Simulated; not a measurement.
# BNH3 (quartet): one geometry, many settings at distance B1–H4 along a hydrogen transfer = 1.640 Å

What do other methods and options give for BNH3 (quartet) at this geometry, and how long do they take?

Program: an electronic-structure code, Gaussian basis. Level of theory: the settings change from run to run. These are calculated values, not measurements.

16 further runs of the same task are left out: 4 for a known fault of the program, 10 that didn't finish, 2 set aside as unsound or not needed.

**1. The geometry**

The geometry derives from fragments relaxed apart (PBE0/def2-TZVP) and kept rigid, so it is no stationary point. A hydrogen atom is moved between rigid fragments.

5 atoms, charge 0, spin multiplicity 4.

Atoms are counted from 1 here; the program's logs count them from 0.

Bond lengths: B1–H2 1.193 Å, B1–H3 1.193 Å, H4–N5 1.218 Å. Angles: H2–B1–H3 120.0°.

**2. BCCD on ROHF/cc-pVDZ**

The input, in.yaml:

```yaml
crystal:
  periodic: [false, false, false]
  atoms:
    - {symbol: B, position_ang: [-1.453988, 0.000000, 0.000000]}
    - {symbol: H, position_ang: [-2.050721, 1.033571, 0.000000]}
    - {symbol: H, position_ang: [-2.050721, -1.033571, 0.000000]}
    - {symbol: H, position_ang: [0.186012, 0.000000, 0.000000]}
    - {symbol: N, position_ang: [1.404012, 0.000000, 0.000000]}
basis:
  gaussian: {orbitals: cc-pVDZ}
magnetization: {spin_polarized: false, initial_magnetization: 3}
correlation: {method: bccd, electrons: all}
```

Command:

```console
> dft run in.yaml --threads 1 --pin off --events-out ev --progress --plain --max-ram 2393MiB
```

The program printed, cut to the lines that bear on the results:

```text
Functional definition: HF
  name "HF"
  cite "Fock, Z. Phys. 61, 126 (1930) doi:10.1007/BF01340294"
  parent pbe
[...]
399 factors; integrals over basis functions are off by at most 1.3e-3 eV
[...]
mean field -2195.60030313 eV, -80.6868229086 hartree, gradient 1.1e-6 eV, S^2 3.750000; 1 other end points of the search recorded, 0 dependent functions left out
[...]
determinant -2195.60030313 eV, -80.6868229086 hartree, with singles and doubles -2202.16344574 eV, -80.9280139510 hartree
determinant -2193.70101964 eV, -80.6170255280 hartree, with singles and doubles -2200.44023948 eV, -80.8646872890 hartree
reference -2195.60030313 eV, -80.6868229086 hartree; 9, 6 occupied and 34, 37 virtual orbitals, 399 factors
second order -5.25712751 eV of doubles, -0.24119186 eV of singles
cycle   1  -6.57113770 eV  change   -8.0e-3 eV  update   7.0e-3
[...]
cycle   9  -6.56509829 eV  change   -1.9e-6 eV  update   4.4e-6
Total energy: -2202.16540141 eV, -80.9280858206 hartree
```

It took 1.6 s on 1 thread of Arm Neoverse V2, shared host.

From the report: correlation -6.5651 eV; largest double amplitude 0.05.

**3. CASSCF(3,7)/cc-pVDZ**

Changes to in.yaml since step 2:

```diff
@@ -11,2 +11,4 @@
 magnetization: {spin_polarized: false, initial_magnetization: 3}
-correlation: {method: bccd, electrons: all}
+correlation: {active_space: {window: {electrons: 3, orbitals: 7}, states: [{multiplicity: 4, weights: [1, 1, 0.5, 1]}], root: 2}}
+scf: {lower_state_search: off}
+output: {forces: true}
```

Launched as before.

The program printed, cut to the lines that bear on the results:

```text
Functional definition: HF
  name "HF"
  cite "Fock, Z. Phys. 61, 126 (1930) doi:10.1007/BF01340294"
  parent pbe
[...]
772 factors; integrals over basis functions are off by at most 1.7e-7 eV
[...]
mean field -2195.60031024 eV, -80.6868231701 hartree, gradient 1.1e-6 eV, S^2 3.750000; 0 other end points of the search recorded, 0 dependent functions left out
reference -2195.60031024 eV, -80.6868231701 hartree; 9, 6 occupied and 34, 37 virtual orbitals, 772 factors
state -2195.46353469 eV, -80.6817967613 hartree
state -2193.47246207 eV, -80.6086261919 hartree
state -2188.63949927 eV, -80.4310180851 hartree
state -2188.61219079 eV, -80.4300145171 hartree
[...]
Total energy: -2188.63949927 eV, -80.4310180851 hartree
Atom 0 at    -1.453988     0.000000     0.000000 Å, force    -1.024105    -0.000000     0.000000 eV/Å
Atom 1 at    -2.050721     1.033571     0.000000 Å, force     0.764388     0.636959    -0.000000 eV/Å
Atom 2 at    -2.050721    -1.033571     0.000000 Å, force     0.764388    -0.636959    -0.000000 eV/Å
Atom 3 at     0.186012     0.000000     0.000000 Å, force    -1.492303    -0.000000    -0.000000 eV/Å
Atom 4 at     1.404012     0.000000     0.000000 Å, force     0.987632     0.000000     0.000000 eV/Å
Dipole moment:     1.327804     0.000000    -0.000000 e Å
Checks for a lower state left out: stability, starts, cluster_reference, orbital_swaps, neighbouring_geometries, increment
```

Run time: 0.9 s. Hardware: 1 thread of Arm Neoverse V2, shared host.

From the report: 35 determinants; active occupations (of the averaged states) 0.85, 0.72, 0.71, 0.69, 0.02, 0.00, 0.00.

**4. CCSD(T) on ROHF/def2-SVP**

Changes to in.yaml since step 3:

```diff
@@ -9,6 +9,4 @@
 basis:
-  gaussian: {orbitals: cc-pVDZ}
+  gaussian: {orbitals: def2-SVP, fitting: {mean_field: def2-universal-jkfit}, point_charges: [{charge: 0.50, position_ang: [5.541, 0.351, 0.231]}]}
 magnetization: {spin_polarized: false, initial_magnetization: 3}
-correlation: {active_space: {window: {electrons: 3, orbitals: 7}, states: [{multiplicity: 4, weights: [1, 1, 0.5, 1]}], root: 2}}
-scf: {lower_state_search: off}
-output: {forces: true}
+correlation: {method: ccsd_t, electrons: outside_noble_gas, diis_vectors: 12}
```

Same command.

The program printed, cut to the lines that bear on the results:

```text
Functional definition: HF
  name "HF"
  cite "Fock, Z. Phys. 61, 126 (1930) doi:10.1007/BF01340294"
  parent pbe
[...]
206 factors; integrals over basis functions are off by at most 2.7e-1 eV
[...]
mean field -2193.70890979 eV, -80.6173154856 hartree, gradient 2.2e-6 eV, S^2 3.750000; 1 other end points of the search recorded, 0 dependent functions left out
determinant -2193.70890979 eV, -80.6173154856 hartree, with singles and doubles -2200.07815961 eV, -80.8513810992 hartree
determinant -2191.63551119 eV, -80.5411194923 hartree, with singles and doubles -2198.20020334 eV, -80.7823674793 hartree
2 core orbitals not correlated: weight in the atoms' cores, before any rotation towards them, 1.000 or more for the frozen orbitals, at most 0.000 for the correlated occupied ones
reference -2193.70890979 eV, -80.6173154856 hartree; 7, 4 occupied and 34, 37 virtual orbitals, 206 factors
second order -5.09584441 eV of doubles, -0.23753583 eV of singles
cycle   1  -6.36921599 eV  change    3.4e-5 eV  update   6.9e-4
[...]
cycle   7  -6.36926581 eV  change   -4.9e-6 eV  update   2.6e-6
perturbative correction -0.11710616 eV, -0.0043035720 hartree
Total energy: -2200.19528176 eV, -80.8556852588 hartree
```

Run time: 0.9 s. Hardware: 1 thread of Arm Neoverse V2, shared host.

From the report: correlation -6.4864 eV; T1 0.026; largest double amplitude 0.05.

**5. BCCD on ROHF/cc-pVDZ**

Changes to in.yaml since step 4:

```diff
@@ -9,4 +9,4 @@
 basis:
-  gaussian: {orbitals: def2-SVP, fitting: {mean_field: def2-universal-jkfit}, point_charges: [{charge: 0.50, position_ang: [5.541, 0.351, 0.231]}]}
+  gaussian: {orbitals: cc-pVDZ, point_charges: [{charge: 1.00, position_ang: [5.339, -0.612, 0.624]}]}
 magnetization: {spin_polarized: false, initial_magnetization: 3}
-correlation: {method: ccsd_t, electrons: outside_noble_gas, diis_vectors: 12}
+correlation: {method: bccd, electrons: valence}
```

Same command.

The program printed, cut to the lines that bear on the results:

```text
Functional definition: HF
  name "HF"
  cite "Fock, Z. Phys. 61, 126 (1930) doi:10.1007/BF01340294"
  parent pbe
[...]
399 factors; integrals over basis functions are off by at most 1.3e-3 eV
[...]
mean field -2195.95125319 eV, -80.6997200854 hartree, gradient 4.0e-6 eV, S^2 3.750000; 1 other end points of the search recorded, 0 dependent functions left out
[...]
determinant -2195.95125319 eV, -80.6997200854 hartree, with singles and doubles -2202.35718832 eV, -80.9351338594 hartree
determinant -2193.70254590 eV, -80.6170816170 hartree, with singles and doubles -2200.32441492 eV, -80.8604308148 hartree
2 core orbitals not correlated: weight in the atoms' cores, before any rotation towards them, 1.000 or more for the frozen orbitals, at most 0.000 for the correlated occupied ones
reference -2195.95125319 eV, -80.6997200854 hartree; 7, 4 occupied and 34, 37 virtual orbitals, 399 factors
second order -5.10347251 eV of doubles, -0.22404960 eV of singles
cycle   1  -6.41372852 eV  change   -7.8e-3 eV  update   7.5e-3
[...]
cycle   9  -6.40770368 eV  change   -1.7e-6 eV  update   4.3e-6
Total energy: -2202.35895687 eV, -80.9351988524 hartree
```

Run time: 1.2 s. Hardware: 1 thread of Arm Neoverse V2, shared host.

From the report: correlation -6.4077 eV; largest double amplitude 0.04.

**6. CCSD on UHF/cc-pVDZ**

Changes to in.yaml since step 5:

```diff
@@ -9,4 +9,6 @@
 basis:
-  gaussian: {orbitals: cc-pVDZ, point_charges: [{charge: 1.00, position_ang: [5.339, -0.612, 0.624]}]}
-magnetization: {spin_polarized: false, initial_magnetization: 3}
-correlation: {method: bccd, electrons: valence}
+  gaussian: {orbitals: cc-pVDZ}
+magnetization: {spin_polarized: true, initial_magnetization: 3}
+correlation: {method: ccsd, electrons: outside_noble_gas}
+scf: {omitted_lower_state_checks: [cluster_reference]}
+output: {forces: true}
```

The command is unchanged.

The program printed, cut to the lines that bear on the results:

```text
Functional definition: HF
  name "HF"
  cite "Fock, Z. Phys. 61, 126 (1930) doi:10.1007/BF01340294"
  parent pbe
[...]
399 factors; integrals over basis functions are off by at most 1.3e-3 eV
[...]
mean field -2196.07882007 eV, -80.7044080820 hartree, gradient 1.2e-6 eV, S^2 3.804487; 0 other end points of the search recorded, 0 dependent functions left out
2 core orbitals not correlated: weight in the atoms' cores, before any rotation towards them, 1.000 or more for the frozen orbitals, at most 0.000 for the correlated occupied ones
reference -2196.07882007 eV, -80.7044080820 hartree; 7, 4 occupied and 34, 37 virtual orbitals, 399 factors
second order -4.85973003 eV of doubles, -0.00000000 eV of singles
cycle   1  -5.66926009 eV  change   -8.1e-1 eV  update   6.4e-2
[...]
cycle  13  -6.00989300 eV  change   -8.5e-7 eV  update   6.9e-7
[...]
Total energy: -2202.08871307 eV, -80.9252675759 hartree
Atom 0 at    -1.453988     0.000000     0.000000 Å, force     0.438858     0.000000     0.000000 eV/Å
Atom 1 at    -2.050721     1.033571     0.000000 Å, force     0.034194     0.450172    -0.000000 eV/Å
Atom 2 at    -2.050721    -1.033571     0.000000 Å, force     0.034194    -0.450172    -0.000000 eV/Å
Atom 3 at     0.186012     0.000000     0.000000 Å, force    -0.521403     0.000000     0.000000 eV/Å
Atom 4 at     1.404012     0.000000     0.000000 Å, force     0.014158    -0.000000    -0.000000 eV/Å
Dipole moment:    -0.275512    -0.000000     0.000000 e Å
Checks for a lower state left out: cluster_reference
```

Run time: 1.7 s. Hardware: 1 thread of Arm Neoverse V2, shared host.

From the report: ⟨S²⟩ of the determinant 3.804 (pure quartet: 3.75); correlation -6.0099 eV; T1 0.016; largest double amplitude 0.05.

**7. CASSCF(11,8)/6-31G***

Changes to in.yaml since step 6:

```diff
@@ -9,6 +9,5 @@
 basis:
-  gaussian: {orbitals: cc-pVDZ}
-magnetization: {spin_polarized: true, initial_magnetization: 3}
-correlation: {method: ccsd, electrons: outside_noble_gas}
-scf: {omitted_lower_state_checks: [cluster_reference]}
-output: {forces: true}
+  gaussian: {orbitals: "6-31G*"}
+magnetization: {spin_polarized: false, initial_magnetization: 3}
+correlation: {active_space: {window: {electrons: 11, orbitals: 8}}}
+scf: {lower_state_search: light}
```

The command is unchanged.

The program printed:

```text
Functional definition: HF
  name "HF"
  cite "Fock, Z. Phys. 61, 126 (1930) doi:10.1007/BF01340294"
  parent pbe
  exchange = exact_x
  correlation = 0
371 factors; integrals over basis functions are off by at most 1.0e-3 eV
mean field evaluation 1: about -2194.3289 eV, gradient 1.2e1 eV
mean field evaluation 2: about -2194.3294 eV, gradient 1.2e1 eV
mean field evaluation 4: about -2195.2961 eV, gradient 1.0e0 eV
mean field evaluation 8: about -2195.3102 eV, gradient 3.3e-4 eV
mean field -2195.31017861 eV, -80.6761610294 hartree, gradient 1.3e-6 eV, S^2 3.750000; 0 other end points of the search recorded, 0 dependent functions left out
reference -2195.31017861 eV, -80.6761610294 hartree; 9, 6 occupied and 27, 30 virtual orbitals, 371 factors
state -2196.36898187 eV, -80.7150713315 hartree
Total energy: -2196.36898187 eV, -80.7150713315 hartree
```

Run time: 1 s. Hardware: 1 thread of Arm Neoverse V2, shared host.

From the report: 560 determinants; active occupations 2.00, 2.00, 2.00, 1.96, 1.00, 1.00, 1.00, 0.04.

**8. CCSDT(Q)/B/STO-3G**

Changes to in.yaml since step 7:

```diff
@@ -9,5 +9,6 @@
 basis:
-  gaussian: {orbitals: "6-31G*"}
-magnetization: {spin_polarized: false, initial_magnetization: 3}
-correlation: {active_space: {window: {electrons: 11, orbitals: 8}}}
-scf: {lower_state_search: light}
+  gaussian: {orbitals: STO-3G}
+magnetization: {spin_polarized: true, initial_magnetization: 3}
+hamiltonian: {xc: {name: r2SCAN}}
+correlation: {method: ccsdt_q_b, electrons: all}
+output: {forces: true}
```

Same command.

The program printed, cut to the lines that bear on the results:

```text
Functional definition: r2SCAN
  name "r2SCAN"
  cite "Furness, Kaplan, Ning, Perdew & Sun, J. Phys. Chem. Lett. 11, 8208 (2020) doi:10.1021/acs.jpclett.0c02405"
  cite "Furness, Kaplan, Ning, Perdew & Sun, J. Phys. Chem. Lett. 11, 9248 (2020) doi:10.1021/acs.jpclett.0c03077"
  parent r2scan
[...]
197 factors; integrals over basis functions are off by at most 2.8e-8 eV
[...]
mean field -2178.92684655 eV, -80.0740846810 hartree, gradient 4.4e-6 eV, S^2 3.764376; 0 other end points of the search recorded, 0 dependent functions left out
reference -2168.00280988 eV, -79.6726337380 hartree; 9, 6 occupied and 4, 7 virtual orbitals, 197 factors
second order -1.27774098 eV of doubles, -0.11914661 eV of singles
cycle   1  -1.78540207 eV  change   -3.9e-1 eV  update   5.3e-2
[...]
cycle  15  -2.05560566 eV  change   -5.1e-7 eV  update   5.2e-7
perturbative correction -0.00039172 eV, -0.0000143953 hartree
[...]
Total energy: -2170.05880726 eV, -79.7481902480 hartree
Atom 0 at    -1.453988     0.000000     0.000000 Å, force     0.954991     0.000000     0.000000 eV/Å
Atom 1 at    -2.050721     1.033571     0.000000 Å, force     0.183017    -0.113952     0.000000 eV/Å
Atom 2 at    -2.050721    -1.033571     0.000000 Å, force     0.183017     0.113952     0.000000 eV/Å
Atom 3 at     0.186012     0.000000     0.000000 Å, force    -2.864938     0.000000    -0.000000 eV/Å
Atom 4 at     1.404012     0.000000     0.000000 Å, force     1.543912     0.000000    -0.000000 eV/Å
Dipole moment:    -0.124635    -0.000000     0.000000 e Å
```

Run time: 18 s. Hardware: 1 thread of Arm Neoverse V2, shared host; peak memory 0.57 GiB.

From the report: ⟨S²⟩ of the determinant 3.764 (pure quartet: 3.75); correlation -2.0560 eV; T1 0.011; largest double amplitude 0.11. The orbitals are Kohn-Sham ones, so correlation energy and T1 don't compare with those on Hartree-Fock orbitals.

**9. All runs side by side**

Where basis and cores are those of an earlier UCCSDT(Q)/cc-pVDZ run (-2202.2301 eV), and the state is the same kind, the miss against it is given.

| level | correlated | functions | energy (eV) | from UCCSDT(Q) (meV) | time |
| --- | --- | --- | --- | --- | --- |
| BCCD on ROHF/cc-pVDZ | all | 43 | -2202.1654 |  | 1.6 s |
| CASSCF(3,7)/cc-pVDZ (excited root 2 of an average) |  | 43 | -2188.6395 |  | 0.9 s |
| CCSD(T) on ROHF/def2-SVP (beside a point charge) | outside noble gas | 43 | -2200.1953 |  | 0.9 s |
| BCCD on ROHF/cc-pVDZ (beside a point charge) | valence | 43 | -2202.3590 |  | 1.2 s |
| CCSD on UHF/cc-pVDZ | outside noble gas | 43 | -2202.0887 | 141.4 | 1.7 s |
| CASSCF(11,8)/6-31G* |  | 36 | -2196.3690 |  | 1 s |
| CCSDT(Q)/B/STO-3G (on r2SCAN orbitals) | all | 13 | -2170.0588 |  | 18 s |

**10. Results**

```
quantity                                                      value
    runs                                                          7
quickest  CASSCF(3,7)/cc-pVDZ (excited root 2 of an average), 0.9 s
 slowest               CCSDT(Q)/B/STO-3G (on r2SCAN orbitals), 18 s
```

Total energies in different bases, with other cores or another treatment of relativity can't be set against each other. CCSDT(Q)/B/STO-3G (on r2SCAN orbitals) took 20 times as long as CASSCF(3,7)/cc-pVDZ (excited root 2 of an average); the jobs differ in more than the method.
